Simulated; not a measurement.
bcc Rb was calculated with PBEsol (PAW).

Run with plane-wave cutoff 520 eV, 14×14×14 k mesh, Fermi–Dirac smearing 0.05 eV, scalar-relativistic PAW data made under PBE.

Energies at three volumes about the minimum:

| V (Å³/atom) | E − E_lowest (meV/atom) |
|---|---|
| 84.642 | 0.33 |
| 86.369 | 0.00 |
| 88.096 | 0.31 |

### Question
Fit a parabola by hand: where is the minimum, what lattice constant follows, and what is the bulk modulus?

### Answer
Slopes: (0.00 − 0.33)/(86.369 − 84.642) = -0.191 and (0.31 − 0.00)/(88.096 − 86.369) = 0.180 meV/Å³. Curvature E″ = 2 × (0.180 − (-0.191))/(88.096 − 84.642) = 0.215 meV/Å⁶. From the middle of the first interval, the slope vanishes at V0 = 85.5055 − (-0.191)/0.215 = 86.394 Å³/atom. B = V0 E″ = 86.394 × 0.215 meV/Å³ × 0.1602 GPa per meV/Å³ = 2.98 GPa. With 2 atoms in the cube, a = (2 × 86.394)^(1/3) = 5.570 Å. The full Birch–Murnaghan fit to all volumes gives V0 = 86.366 Å³/atom and B0 = 2.9 GPa.

Measured, for comparison: bulk modulus 2.9 GPa (corrected for temperature and zero-point phonon effects, sources range from 2.9 to 3.6; as tabulated in Levämäki et al. (2014), arXiv:1402.3671); lattice constant a 5.576 Å (low-temperature or extrapolated to 0 K; zero-point anharmonic expansion removed; as tabulated in Csonka et al. (2009), arXiv:0903.4037). The fitted bulk modulus, 2.95 GPa before rounding, lies slightly above the measured 2.9 GPa and inside the range of the sources.

The program is an electronic-structure code.
